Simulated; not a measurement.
In DFT-PBE with PAW potentials, CdSe in the zinc blende structure (F-43m) relaxes to a = 6.196 Å. Se has 4 nearest neighbours from 2.68 Å (tetrahedral); Cd has 4 nearest neighbours from 2.68 Å (tetrahedral). Its formation energy from the elements is -0.63 eV/atom, with no fitted shifts.

It is gapped at this level: 0.49 eV (direct). The valence maximum lies at Γ and the conduction minimum at Γ. Electrons at the band edge weigh 0.052 mₑ (isotropic).

An equation-of-state fit gives a bulk modulus of 44.7 GPa.

Measured, for comparison: gap (eV) 1.77 [0 K or low temperature; as given in arXiv:1206.3780] against 0.49 (no spin–orbit coupling); a (Å) 6.077 [room temperature; as given in arXiv:1206.3780] against 6.196. The calculation is for a static lattice.

The PBE relaxation kept the symmetry of its start. The references are the lowest solids computed at this level, not always the standard phases. Spin–orbit coupling is left out wherever it is not named.

Potentials: the later of the program's two PAW sets.
